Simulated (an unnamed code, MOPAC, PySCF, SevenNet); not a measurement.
## Rock-salt LiH, lattice parameter a

Reference value: 3.979 Å (measured, static lattice: zero-point anharmonic expansion removed; as tabulated in Mejia-Rodriguez and Trickey (2018), arXiv:1807.09216).

```csv
level (code),value (Å),error (%)
AM1 semi-empirical Hartree-Fock (MOPAC),4.108,+3.24
SevenNet-l3i5,4.008,+0.73
PBE (unnamed code),4.006,+0.68
rVV10 (unnamed code),4.001,+0.55
r²SCAN (unnamed code),4.005,+0.65
B3LYP (VWN-RPA form) (unnamed code),4.001,+0.55
Hartree–Fock (unnamed code),4.110,+3.29
MP2 (PySCF),4.009 ± 0.02,+0.75
CCSD(T) (PySCF),4.024 ± 0.02,+1.13
```

Once the reference is moved by up to 0.10 % (a margin picked here for doubts on the reference and the settings) and values within 0.10 % count as equal, the nearest of the levels without a ± can be rVV10 (+0.55 %) or B3LYP (VWN-RPA form) (+0.55 %). By the same margin the farthest can be Hartree–Fock (+3.29 %) or AM1 semi-empirical Hartree-Fock (MOPAC) (+3.24 %). No central value lands within 0.3 %, but MP2's bar reaches that close, so MP2 may be the nearest of all. All 9 levels lie above the reference.

Published values of wave-function and many-body methods: 4.061 ± 0.001 Å (published DMC value, zero-point energy included (PBE phonons), all-electron; Binnie et al. (2010), arXiv:1007.3687).

A ± on a computed value is a rough bar: the spread of its extrapolation, a floor set from checks against published values, or a statistical error. MP2 and CCSD(T) leave the Li 1s shell out of the correlation, and their bars don't cover what that shifts. AM1 semi-empirical Hartree-Fock (MOPAC): the method was fitted mainly to molecules. AM1 semi-empirical Hartree-Fock (MOPAC): the run uses a supercell at the zone centre in place of a k mesh. Cutoffs and k meshes differ between the levels. The unnamed code's density-functional and Hartree–Fock values are scalar-relativistic unless marked +SOC, with PAW data made under PBE.

Machine-learned potentials (SevenNet-l3i5) are trained on DFT data: a solid inside that data is no test of them.

Differences are worked out from the printed values.

The unnamed code is an electronic-structure program.
